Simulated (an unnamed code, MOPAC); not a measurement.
# How well does each level of theory give the band gap of fluorite CaF₂?

Reference value: 11.8 eV (measured, temperature not stated, no zero-point or thermal correction, indirect, our sources range from 11.80 to 12.00; as tabulated in Cadelano and Cappellini (2011), arXiv:1107.5962).

```
level (code)                                   value (eV)  cell (Å³/atom)  difference (eV)
---------------------------------------  ----------------  --------------  ---------------
PM6 semi-empirical Hartree-Fock (MOPAC)             10.10           15.21            -1.70
LDA (unnamed code)                              6.92 (indirect)           13.59            -4.88
PBE (unnamed code)                              7.30 (indirect)           13.59            -4.50
r²SCAN (unnamed code)                           7.95 (indirect)           13.59            -3.85
r²SCANh (unnamed code)                          8.97 (indirect)           13.59            -2.83
Hartree–Fock (unnamed code)                    18.97 (indirect)           13.59            +7.17
G0W0@PBEsol+SOC (unnamed code)                            11.07           13.59            -0.73
```

Leaving aside PM6 semi-empirical Hartree-Fock (MOPAC) (doubt noted below): Of the ranked levels G0W0@PBEsol+SOC (-0.73 eV) comes nearest. Among them Hartree–Fock (+7.17 eV) misses by most.

Density-functional gaps are differences of (generalised) Kohn–Sham levels of a static lattice; semilocal ones lie below quasiparticle gaps as a rule. Measured gaps hold zero-point and thermal shifts unless a correction is named.  PM6 semi-empirical Hartree-Fock (MOPAC): the gap is read on the k mesh or supercell of the run alone and can be too large. PM6 semi-empirical Hartree-Fock (MOPAC): the method was fitted mainly to molecules. PM6 semi-empirical Hartree-Fock (MOPAC): gaps of these semi-empirical methods are Hartree–Fock-like level differences, and their formation enthalpies are fitted 298 K values. G0W0@PBEsol+SOC: spin–orbit coupling enters as the shift of the gap found with a semilocal functional. Values are at the measured cell; PM6 semi-empirical Hartree-Fock (MOPAC) at the level's own relaxed cell. Cutoffs and k meshes differ between the levels. The unnamed code's density-functional and Hartree–Fock values are scalar-relativistic unless marked +SOC, with PAW data made under PBE.

Differences are worked out from the printed values.

The unnamed code is a first-principles code.
